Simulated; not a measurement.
ZrN (rock salt, Fm-3m), PBEsol (plane waves, PAW), all energies at zero smearing, with the estimated change up to a 700 eV cutoff added, with one set of potentials and settings (totals compare only within such a set). Cell of 2 atoms (1 Zr, 1 N): -4510.999 eV.

| element | reference phase | E (eV/atom) |
|---|---|---|
| Zr | Cmmm, 3 atoms in the cell | -4128.6684 |
| N | Pa-3, 8 atoms in the cell | -378.4910 |

Formation energy per atom, worked out: (-4510.999 − 1×(-4128.6684) − 1×(-378.4910))/2 = -1.920 eV/atom (-185 kJ per mol of atoms), at 0 K, without zero-point energy or fitted corrections.

Measured, for comparison: ΔH_f (eV/atom) -1.89 [room temperature; 298 K; as given in Rico Friedrich, Stefano Curtarolo, The Journal of Chemical Physics (2024), arXiv:2310.18187] against -1.92. The calculation is for a static lattice.

The PBEsol relaxation kept the symmetry of its start; of distortions, only those at the zone centre were tested. The run is not spin-polarised. The references are the lowest solids computed at this level, not always the standard phases (solids in place of the gases).

Potentials: the earlier of the program's two PAW sets. The files were generated under PBE; for other functionals the program regenerates the frozen cores, and for LDA and PBEsol the local potential too.
